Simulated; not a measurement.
## Property card for Al

Al (fcc (Cu type), Fm-3m), a = b = c = 3.9823 Å, α = β = γ = 90.00°; the cell used has 1 atom.

Space group Fm-3m (No. 225), fcc (Cu type); conventional cell a = b = c = 3.9823 Å, α = β = γ = 90.00°.

Method: PBE+D3(BJ) (plane waves, PAW). The cell and atoms are relaxed at this level. Other levels are named where they apply.

Cell and energy:

- Volume per atom = 15.79 Å³
- Density = 2.84 g/cm³

Electronic structure:

* **Electronic character**: metallic (no gap)
* **Density of states at the Fermi level**: 0.37 states/eV per atom (mean over ±0.08 eV)

Mechanics:

Bulk modulus (Birch–Murnaghan fit): 85.4 GPa
Pressure derivative B′: 4.6
Elastic constants (relaxed ions, GPa): C11 = 128, C12 = 65.8, C44 = 41.0
Mechanical stability: stable (all eigenvalues of C positive)
Hill bulk and shear moduli: 86.7 and 36.8 GPa
Young's modulus: 96.8 GPa
Poisson's ratio: 0.31
Debye temperature from the elastic constants: 478 K

Measured values beside these (the calculation is for a static lattice, so differences also hold thermal and zero-point effects unless the basis says static lattice):

| quantity | measured | PBE+D3(BJ) | basis and source |
|---|---|---|---|
| a (Å) | 4.018 | 3.982 | static lattice; 0 K; static lattice: zero-point anharmonic expansion removed; as given in Daniel Mejia-Rodriguez, S. B. Trickey, Physical review. B. (2018), arXiv:1807.09216 |
| B₀ (GPa) | 80.8 | 85.4 | static lattice; 0 K; corrected for temperature and zero-point phonon effects; as given in H. Levämäki, M. P. J. Punkkinen, K. Kokko et al., Physical Review B (2014), arXiv:1402.3671 |
| C11 (GPa) | 114 | 128 | 0 K or low temperature; 0 K; low-temperature values given for 0 K; zero-point effects included; as given in Changle Li, Song Lu, Levente Vitos, Scripta Materialia (2021), arXiv:2102.01972 |
| C12 (GPa) | 61.9 | 65.8 | 0 K or low temperature; 0 K; low-temperature values given for 0 K; zero-point effects included; as given in Changle Li, Song Lu, Levente Vitos, Scripta Materialia (2021), arXiv:2102.01972 |
| C44 (GPa) | 31.6 | 41.0 | 0 K or low temperature; 0 K; low-temperature values given for 0 K; zero-point effects included; as given in Changle Li, Song Lu, Levente Vitos, Scripta Materialia (2021), arXiv:2102.01972 |

The cell was relaxed with PBE+D3(BJ) under the symmetry of its start. The pairwise dispersion correction was not fitted to metals. As this level gives no gap, shear constants depend on the k-mesh and smearing (Fermi–Dirac, 0.1 eV here).

Potentials: the later of the program's two PAW sets.
